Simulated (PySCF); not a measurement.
**doublet SiO+: levels of theory compared**

Wanted: a comparison of 6 runs (UHF/3-21G, UB3LYP/6-31G*, UB2PLYP/def2-TZVPPD, UM06-L/def2-TZVPPD, UPBE/def2-TZVPPD, UTPSS/def2-TZVPPD) of doublet SiO+. 

Program for the calculation: PySCF 2.14.0.

5 further runs of the same task are left out: 5 set aside as unsound or not needed.

**Experimental background.**

The adiabatic ionisation energy of gaseous SiO is estimated as $11.59 \pm 0.01$ eV from 1+1 REMPI of a laser-ablated plume in a Paul trap, allowing for a lowering of the threshold by the trap field of at most about 17 meV [1]. An earlier photoelectron value, quoted in the same work, is $11.61 \pm 0.01$ eV [1]. The two agree within their uncertainties, though the photoelectron value is reported to disagree with an earlier fit to a Rydberg series [1].

The $A\,^1\Pi \leftarrow X\,^1\Sigma^+$ absorption of SiO in solid neon is a vibrational progression that starts at about 235 nm at 6 K [2] and extends to shorter wavelengths. A very weak progression from laser-vaporised $\mathrm{Mg_2SiO_4}$, also in neon, originates at 234 nm at 6.3 K [3]. In the gas, REMPI places the (5,0) band at 213.977 nm and the (6,0) band at 210.47 nm [1]. These are origins and single vibronic bands, not vertical excitation energies.

The Si–O stretching fundamental in solid neon lies at 1228 $\mathrm{cm^{-1}}$ at 6.3 K [3]; a second study, at 6.5 K, finds 1228.5 $\mathrm{cm^{-1}}$ in one experiment and 1228.0 $\mathrm{cm^{-1}}$ in the others [4]. Anharmonicity puts the harmonic wavenumber of the free molecule roughly 12 $\mathrm{cm^{-1}}$ above its fundamental.

Sources

[1] "IP determination and 1+1 REMPI spectrum of SiO at 210-220 nm with implications for SiO$^{+}$ ion trap loading" (2017, arXiv:1710.08905)
[2] "Formation of silicon oxide grains at low temperature" (2013, arXiv:1312.5517)
[3] "Cold condensation of dust in the ISM" (2015, arXiv:1502.00388)
[4] "Separate silicate and carbonaceous solids formed from mixed atomic and molecular species diffusing in neon ice" (2020, arXiv:2002.10728)

This is context; the session makes no direct comparison.

**1. The system as given**

SiO+: 2 atoms, total charge +1, spin state doublet. As SMILES of the parent species, `O=[Si]`. The shape is that of a PBE0-D4/def2-TZVP optimisation. That shape belongs to the parent species and isn't relaxed for this state.

Bond lengths: O1–Si2 1.509 Å.

**2. The energy at UHF/3-21G (run 1)**

start.xyz

```xyz
2

O     -0.640700     0.231500    -0.324000
Si     0.640700    -0.231500     0.324000
```

calc.py

```python
from pyscf import gto, scf

molecule = gto.M(
    atom='start.xyz',
    basis='3-21g',
    charge=1,
    verbose=4,
    max_memory=1860,
    spin=1,
)

hf = scf.UHF(molecule)
hf.conv_tol = 1e-10
hf.kernel()
if not hf.converged:
    hf = hf.newton().run(hf.mo_coeff, hf.mo_occ)

e_tot = hf.e_tot
print('Final energy', e_tot)
```

On the command line:

```bash
$ OMP_NUM_THREADS=1 python calc.py
```

The log of the run:

```text
PySCF version 2.14.0

[... 106 lines left out ...]
converged SCF energy = -361.474690012091  <S^2> = 0.78307249  2S+1 = 2.0328035
Final energy -361.47469001209055
```

It took 0.87 s on 1 thread of Arm Neoverse V1, shared host; peak memory 0.1 GiB.

**3. A single-point energy at UB3LYP/6-31G(d) (spherical functions) (run 2)**

input.py

```python
from pyscf import gto, dft

mol = gto.M(
    atom='''
O   -0.640700   0.231500  -0.324000
Si   0.640700  -0.231500   0.324000
''',
    verbose=3,
    max_memory=1860,
    charge=1,
    basis='6-31g*',
    spin=1,
)

mf = dft.UKS(mol)
mf.xc = 'b3lyp'
mf.conv_tol = 1e-10
mf.grids.level = 5
mf.kernel()
if not mf.converged:
    mf = mf.newton().run(mf.mo_coeff, mf.mo_occ)

e_tot = mf.e_tot
print('Final energy', e_tot)
```

On the command line:

```bash
$ OMP_NUM_THREADS=1 python input.py
```

The log of the run:

```text
WARN: HOMO -0.316457238176715 >= LUMO -0.316457238176713

converged SCF energy = -364.29754768035  <S^2> = 0.75772201  2S+1 = 2.0077072
Final energy -364.2975476803497
```

Wall time 4.5 s (1 thread of Arm Neoverse V1, shared host); peak memory 0.21 GiB.

Runs 3 to 5 aren't shown in full; the table further down has their settings and results.

**4. The energy at UTPSS/def2-TZVPPD (run 6)**

calc.py

```python
from pyscf import gto, dft

mol = gto.Mole()
mol.atom = [
    ('O', (-0.640700, 0.231500, -0.324000)),
    ('Si', (0.640700, -0.231500, 0.324000)),
]
mol.verbose = 3
mol.spin = 1
mol.charge = 1
mol.max_memory = 1860
mol.basis = 'def2-tzvppd'
mol.build()

mf = dft.UKS(mol)
mf.xc = 'tpss'
mf.conv_tol = 1e-10
mf.grids.level = 5
mf.kernel()
if not mf.converged:
    mf = mf.newton().run(mf.mo_coeff, mf.mo_occ)

etot = mf.e_tot
print('Final energy', etot)
```

On the command line:

```bash
$ OMP_NUM_THREADS=1 python calc.py
```

The log of the run:

```text
WARN: HOMO -0.304228664854215 >= LUMO -0.304228664854207

converged SCF energy = -364.378217016178  <S^2> = 0.75673654  2S+1 = 2.0067252
Final energy -364.37821701617787
```

Wall time 29 s (1 thread of Arm Neoverse V1, shared host); peak memory 0.46 GiB.

**5. Overview of the runs**

```csv
run,level,integration grid,frozen core orbitals,energy (Eh),HOMO energy (eV),LUMO energy (eV),⟨S²⟩,wall time
1,UHF/3-21G,–,–,-361.474690,-20.85,-7.92,0.783,0.87 s
2,UB3LYP/6-31G* (spherical functions),5,–,-364.297548,-17.55,-14.42,0.758,4.5 s
3,UB2PLYP/def2-TZVPPD,5,6,-364.185995,-19.41,-12.19,0.774,13 s
4,UM06-L/def2-TZVPPD,5,–,-364.329622,-16.40,-14.91,0.759,28 s
5,UPBE/def2-TZVPPD,5,–,-364.130278,-16.30,-15.17,0.755,11 s
6,UTPSS/def2-TZVPPD,5,–,-364.378217,-16.42,-14.97,0.757,29 s
```

**6. Outcome**

| quantity | value |
| --- | --- |
| run 6: total energy | -364.37822 Eh |
| run 6: HOMO energy (highest over α and β) | -16.42 eV |
| run 6: LUMO energy (lowest over α and β) | -14.97 eV |
| run 6: ⟨S²⟩ | 0.757 |

In words: Totals of different functionals can't be ranked against each other. All runs together took 86 s, the longest 29 s.
